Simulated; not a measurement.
A calculation on rock-salt LiF returned lattice constant a 3.909 Å, bulk modulus 86.8 GPa, cohesive energy 4.93 eV/atom.

For reference: lattice constant a 3.972 Å (measured, static lattice: zero-point anharmonic expansion removed, our sources range from 3.964 to 3.974; as tabulated in Mejia-Rodriguez and Trickey (2018), arXiv:1807.09216); bulk modulus 76.3 GPa (measured, 0 K value with the zero-point phonon effect removed; as tabulated in Mejia-Rodriguez and Trickey (2018), arXiv:1807.09216); cohesive energy 4.46 eV/atom (measured, static lattice: zero-point vibration energy added; as tabulated in Mejia-Rodriguez and Trickey (2018), arXiv:1807.09216).

**Question.** Which level of theory produced these numbers?
(A) HSE06
(B) B3LYP (VWN-RPA form)
(C) LDA
(D) PBEsol

**Answer.** C, LDA

The others give: PBEsol 4.007 Å, 72.1 GPa, 4.48 eV/atom; B3LYP (VWN-RPA form) 4.024 Å, 73.5 GPa, 4.30 eV/atom; HSE06 4.011 Å, 73.6 GPa, 4.23 eV/atom.

Unless a cell is named, each level is at its own relaxed cell (B3LYP (VWN-RPA form) 8.14, HSE06 8.07, LDA 7.47, PBEsol 8.05 Å³/atom).

The program's density-functional and Hartree–Fock values are scalar-relativistic unless marked +SOC, with PAW data made under PBE.
